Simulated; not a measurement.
For rock-salt ScN, PBE (PAW) gives:

| Property | Result |
|---|---|
| lattice constant a | 4.511 Å |
| bulk modulus B0 | 198 GPa |
| band gap at the measured cell | 0.00 eV |

Problem. What does PBE0 (plane waves, PAW) give for the same quantities?

Solution. 
- lattice constant a: 4.489 Å (shrinks by 0.5 %)
- bulk modulus: 217 GPa (goes up by 9.6 %)
- band gap at the measured cell: 1.57 eV (increases by 1.57 eV)

For comparison: lattice constant a 4.501 Å (measured, room temperature, not corrected to a static lattice, sources range from 4.500 to 4.520; as tabulated in Ekuma et al. (2012), arXiv:1206.4277); band gap 0.9 ± 0.1 eV (measured, temperature not stated, not corrected to a static lattice, indirect Γ-X, sources range from 0.90 to 1.30; as tabulated in Qteish et al. (2006), arXiv:cond-mat/0611435).

Changes are worked out from the printed values.

Unless a cell is named, each level is at its own relaxed cell (PBE 11.48, PBE0 11.30 Å³/atom).

A gap of zero means that the bands touch or overlap. Density-functional gaps are differences of (generalised) Kohn–Sham levels.

The program's density-functional and Hartree–Fock values are scalar-relativistic unless marked +SOC, with PAW data made under PBE.

The program is a quantum-chemistry and plane-wave code.
